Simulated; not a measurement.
Zn, first-principles data

Zn:
```
Zn
1.0
    2.59632     0.00000     0.00000
   -1.29816     2.24848     0.00000
    0.00000     0.00000     4.97790
Zn
2
Direct
  0.33333   0.66667   0.25000
  0.66667   0.33333   0.75000
```

Space group P6_3/mmc (No. 194), hcp (Mg type); conventional cell a = b = 2.5963 Å, c = 4.9779 Å, α = β = 90.00°, γ = 120.00°.

Method: r²SCAN in a plane-wave PAW code. Structure relaxed to zero pressure with the same functional. Other levels are named where they apply.

Cell and energy:

- Volume per atom: 14.53 Å³
- Density: 7.47 g/cm³

Electronic structure:

* **Electronic character**: metallic (no gap)
* **Density of states at the Fermi level**: 0.19 states/eV per atom (mean over ±0.08 eV)

Mechanics:

* **Bulk modulus (Birch–Murnaghan fit)**: 69.2 GPa
* **Pressure derivative B′**: 6.4
* **Elastic constants (relaxed ions, GPa)**: C11 = 220, C12 = 51.2, C13 = 53.6, C33 = 65.0, C44 = 41.5
* **Mechanical stability**: stable (all eigenvalues of C positive)
* **Hill bulk and shear moduli**: 77.4 and 49.4 GPa
* **Young's modulus**: 122 GPa
* **Poisson's ratio**: 0.24
* **Debye temperature from the elastic constants**: 348 K

Phonons:

Highest zone-centre frequency: 128 cm⁻¹
Zone-centre stability: no imaginary mode at Γ

Measured values beside these (the calculation is for a static lattice, so differences also hold thermal and zero-point effects unless the basis says static lattice):

| quantity | measured | r²SCAN | basis and source |
|---|---|---|---|
| V (Å³/atom) | 14.86 | 14.53 | static lattice; 0 K; as given in K. Lejaeghere, V. Van Speybroeck, G. Van Oost et al., Critical reviews in solid state and materials sciences (2013), arXiv:1204.2733 |
| B₀ (GPa) | 69.7 | 69.2 | static lattice; 0 K; zero-point energy and finite temperature contributions removed; as given in Vázquez-Parga, Fernández-Martínez, Viñes, J. Chem. Theory Comput. (2023), doi:10.1021/acs.jctc.3c00612 |
| C11 (GPa) | 177 | 220 | 0 K or low temperature; 0 K; extrapolated to 0 K; zero-point effects included; as given in Musanna Galib, Okan K. Orhan, Mauricio Ponga, The Journal of Physical Chemistry C (2023), arXiv:2209.08184 |
| C12 (GPa) | 34.8 | 51.2 | 0 K or low temperature; 0 K; extrapolated to 0 K; zero-point effects included; as given in Musanna Galib, Okan K. Orhan, Mauricio Ponga, The Journal of Physical Chemistry C (2023), arXiv:2209.08184 |
| C13 (GPa) | 52.8 | 53.6 | 0 K or low temperature; 0 K; extrapolated to 0 K; zero-point effects included; as given in Musanna Galib, Okan K. Orhan, Mauricio Ponga, The Journal of Physical Chemistry C (2023), arXiv:2209.08184 |
| C33 (GPa) | 68.5 | 65.0 | 0 K or low temperature; 0 K; extrapolated to 0 K; zero-point effects included; as given in Musanna Galib, Okan K. Orhan, Mauricio Ponga, The Journal of Physical Chemistry C (2023), arXiv:2209.08184 |
| C44 (GPa) | 45.9 | 41.5 | 0 K or low temperature; 0 K; extrapolated to 0 K; zero-point effects included; as given in Musanna Galib, Okan K. Orhan, Mauricio Ponga, The Journal of Physical Chemistry C (2023), arXiv:2209.08184 |

The cell was relaxed with r²SCAN under the symmetry of its start. As this level gives no gap, shear constants depend on the k-mesh and smearing (Fermi–Dirac, 0.1 eV here). As this level gives no gap, phonon frequencies hold no LO–TO term and depend on the k-mesh and smearing (Fermi–Dirac, 0.1 eV here). Axis ratios of metals converge slowly with the k-mesh, so a and c are less sure than the volume.

Potentials: the earlier of the program's two PAW sets. The files were generated under PBE; for other functionals the program regenerates the frozen cores, and for LDA and PBEsol the local potential too.
